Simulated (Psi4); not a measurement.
# HF (hydrogen fluoride) at wB97M-V/cc-pVTZ

Aim: the vertical singlet–triplet gap of HF (hydrogen fluoride) at wB97M-V/cc-pVTZ, from 2 runs. 

The calculation is run with Psi4 1.11.

1 further run of the same task is left out (set aside as unsound or not needed).

**Measured values to compare with.**

NIST CCCBDB quotes, for the gas: dipole moment 1.82 D.

The results are compared with them further down.

### Step 1. The structure to begin with

HF: 2 atoms, total charge 0, spin state singlet. SMILES: `F`. Geometry: relaxed at PBE0-D4/def2-TZVP.

Bond lengths: F1–H2 0.920 Å.

### Step 2. A single-point energy at wB97M-V/cc-pVTZ

The input, job.py:

```python
import psi4

psi4.set_memory('1600 MB')
psi4.set_num_threads(1)
psi4.set_output_file('fh.out', False)

geom = psi4.geometry("""
0 1
F
H 1 0.919961
symmetry c1
no_reorient
no_com
""")

psi4.set_options({
    'basis': 'cc-pVTZ',
    'reference': 'rks',
    'puream': True,
    'e_convergence': 1e-09,
    'd_convergence': 1e-08,
    'scf_type': 'pk',
    'dft_radial_points': 99,
    'dft_spherical_points': 590,
})

e = psi4.energy("wb97m-v", molecule=geom)
print('E =', round(e, 9))
```

Command:

```bash
$ python job.py
```

fh.out:

```text
[...]
  Running in c1 symmetry.
[...]
  Nuclear repulsion =    5.176953040433236
[...]
  Multiplicity = 1
[...]
  Nalpha       = 5
  Nbeta        = 5
[...]
    Number of basis functions: 44
[...]
   @RKS iter   1:  -100.40205247985408   -2.83668e-01   8.93938e-03 DIIS/ADIIS
[...]
   @RKS iter   9:  -100.45090345671690   -4.68958e-13   2.06835e-09 DIIS
[...]
    Orbital Energies [Eh]
    ---------------------
    Doubly Occupied:
       1A    -24.881068     2A     -1.321756     3A     -0.649242
       4A     -0.514421     5A     -0.514421
[...]
  @RKS Final Energy:  -100.45090345671690
   => Energetics <=
    Nuclear Repulsion Energy =              5.1769530404332356
    One-Electron Energy =                -150.5448137432370288
    Two-Electron Energy =                  52.7944992090249272
    DFT Exchange-Correlation Energy =      -7.9209517134837029
    Empirical Dispersion Energy =           0.0000000000000000
    VV10 Nonlocal Energy =                  0.0434097505456615
    Total Energy =                       -100.4509034567169010
[...]
 Multipole Moments:
 ------------------------------------------------------------------------------------
     Multipole            Electronic (a.u.)      Nuclear  (a.u.)        Total (a.u.)
 ------------------------------------------------------------------------------------
 L = 1.  Multiply by 2.5417464519 to convert [e a0] to [Debye]
 Dipole X            :         -0.0000000            0.0000000           -0.0000000
 Dipole Y            :         -0.0000000            0.0000000           -0.0000000
 Dipole Z            :         -0.1487312            0.8627081            0.7139768
 Magnitude           :                                                    0.7139768
[...]
```

Standard output:

```text
E = -100.450903457
```

Run time: 9.3 s. Hardware: 1 thread of Intel Xeon 6975P-C (Granite Rapids), shared host; peak memory 0.6 GiB.

### Step 3. The triplet

The input, job.json:

```json
{
 "schema_name": "qcschema_input",
 "schema_version": 1,
 "molecule": {
  "schema_name": "qcschema_molecule",
  "schema_version": 2,
  "symbols": ["F", "H"],
  "geometry": [-0.73699319, 0.2732544, -0.37114221, 0.73699319, -0.2732544, 0.37114221],
  "molecular_charge": 0,
  "molecular_multiplicity": 3,
  "fix_symmetry": "c1"
 },
 "driver": "energy",
 "model": {
  "method": "wb97m-v",
  "basis": "cc-pVTZ"
 },
 "keywords": {
  "reference": "uks",
  "puream": true,
  "e_convergence": 1e-09,
  "d_convergence": 1e-08,
  "scf_type": "pk",
  "dft_radial_points": 99,
  "dft_spherical_points": 590,
  "maxiter": 100
 }
}
```

Command:

```bash
$ psi4 --qcschema job.json -n 1 --memory 1600MB
```

stdout:

```text
[...]
  Running in c1 symmetry.
[...]
  Nuclear repulsion =    5.176952304055543
[...]
  Multiplicity = 3
[...]
  Nalpha       = 6
  Nbeta        = 4
[...]
    Number of basis functions: 44
[...]
   @UKS iter   1:  -100.06167201399644    5.67125e-02   4.45242e-03 DIIS/ADIIS
[...]
   @UKS iter   9:  -100.07573454496406   -6.66489e-12   7.24168e-09 DIIS
[...]
   @S^2 Observed:                2.001448717E+00
[...]
    Orbital Energies [Eh]
    ---------------------
    Alpha Occupied:
       1A    -25.181616     2A     -1.584256     3A     -0.878296
       4A     -0.832998     5A     -0.754794     6A     -0.176813
    Alpha Virtual:
       7A      0.379890     8A      0.605262     9A      0.621753
      10A      0.648646    11A      0.766021    12A      0.785060
      13A      1.140835    14A      1.271490    15A      1.824491
      16A      1.824516    17A      1.995646    18A      2.121688
      19A      2.165927    20A      2.778105    21A      3.225350
      22A      3.225621    23A      3.502088    24A      3.512068
      25A      3.773921    26A      3.801912    27A      3.836931
[...]
  @UKS Final Energy:  -100.07573454496406
   => Energetics <=
    Nuclear Repulsion Energy =              5.1769523040555434
    One-Electron Energy =                -148.0559581067562647
    Two-Electron Energy =                  50.5635998385222223
    DFT Exchange-Correlation Energy =      -7.8035410994540930
    Empirical Dispersion Energy =           0.0000000000000000
    VV10 Nonlocal Energy =                  0.0432125186685380
    Total Energy =                       -100.0757345449640638
[...]
 Multipole Moments:
 ------------------------------------------------------------------------------------
     Multipole            Electronic (a.u.)      Nuclear  (a.u.)        Total (a.u.)
 ------------------------------------------------------------------------------------
 L = 1.  Multiply by 2.5417464519 to convert [e a0] to [Debye]
 Dipole X            :          0.0000000           -0.0000000            0.0000000
 Dipole Y            :          0.0000000            0.0000000            0.0000000
 Dipole Z            :         -1.7806686            0.8627082           -0.9179604
 Magnitude           :                                                    0.9179604
[...]
```

The result, in JSON:

```text
{
 "driver": "energy",
 "model": {
  "method": "wb97m-v",
  "basis": "cc-pVTZ"
 },
 "success": true,
 "return_result": -100.07573454496406,
 "properties": {
  "calcinfo_nbasis": 44,
  "calcinfo_nmo": 44,
  "calcinfo_nalpha": 6,
  "calcinfo_nbeta": 4,
  "calcinfo_natom": 2,
  "nuclear_repulsion_energy": 5.176952304055543,
  "return_energy": -100.07573454496406,
  "scf_one_electron_energy": -148.05595810675626,
  "scf_two_electron_energy": 50.56359983852222,
  "scf_vv10_energy": 0.04321251866853795,
  "scf_xc_energy": -7.803541099454093,
  "scf_dipole_moment": [1.892419142424512e-15, 2.808306007991775e-16, -0.9179603611432764],
  "scf_total_energy": -100.07573454496406,
  "scf_iterations": 9
 }
}
```

Run time: 9.9 s. Hardware: 1 thread of Intel Xeon 6975P-C (Granite Rapids), shared host; peak memory 0.6 GiB.

### Step 4. Results

Level: wB97M-V/cc-pVTZ.

| quantity | value |
| --- | --- |
| singlet: total energy | -100.45090 Eh |
| singlet: dipole moment | 1.81 D |
| singlet: HOMO energy | -14.00 eV |
| singlet: LUMO energy | 2.62 eV |
| singlet: HOMO–LUMO gap | 16.61 eV |
| triplet: total energy | -100.07573 Eh |
| triplet: dipole moment | 2.33 D |
| triplet: HOMO energy (highest over α and β) | -4.81 eV |
| triplet: ⟨S²⟩ | 2.001 |
| vertical energy of the triplet above the singlet | 10.209 eV |

What this shows: At this shape the triplet lies 10.21 eV (235 kcal/mol) above the singlet. At wB97M-V/cc-pVTZ: The measured dipole moment is 1.82 D (NIST CCCBDB); the computed value is within 0.01 D.
